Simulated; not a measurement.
With DFT-HSE06 with PAW potentials, CdTe in the zinc blende structure (F-43m) relaxes to a = 6.564 Å. Cd has 4 nearest neighbours from 2.84 Å (tetrahedral); Te has 4 nearest neighbours from 2.84 Å (tetrahedral).

The Kohn–Sham gap is 1.50 eV (direct). The valence maximum lies at Γ and the conduction minimum at Γ. Gap from HSE06 with spin–orbit coupling: 1.20 eV (at the special points and the edges found without it).

The bulk modulus is 39.6 GPa. Bader charges are Cd +0.63, Te -0.63 e.

Measured, for comparison: gap (eV) 1.63 [direct; static lattice; as given in Anna Miglio, Véronique Brousseau-Couture, Emile Godbout et al., npj Computational Materials (2020), arXiv:2011.12765] against 1.50 (1.20 with spin–orbit coupling); a (Å) 6.480 [room temperature; as given in M J Lucero, T M Henderson, G E Scuseria, Journal of Physics Condensed Matter (2012), arXiv:1111.4515] against 6.564; B₀ (GPa) 43.7 [room temperature; as given in arXiv:2303.01780] against 39.6. The calculation is for a static lattice.

The HSE06 relaxation kept the symmetry of its start. The hybrid was solved on a coarse mesh, the path and, where they were found, the r²SCAN edge points; its band edges are the extreme levels among these. Spin–orbit coupling is left out wherever it is not named.

Potentials: the earlier of the program's two PAW sets. The files were generated under PBE; for other functionals the program regenerates the frozen cores, and for LDA and PBEsol the local potential too.
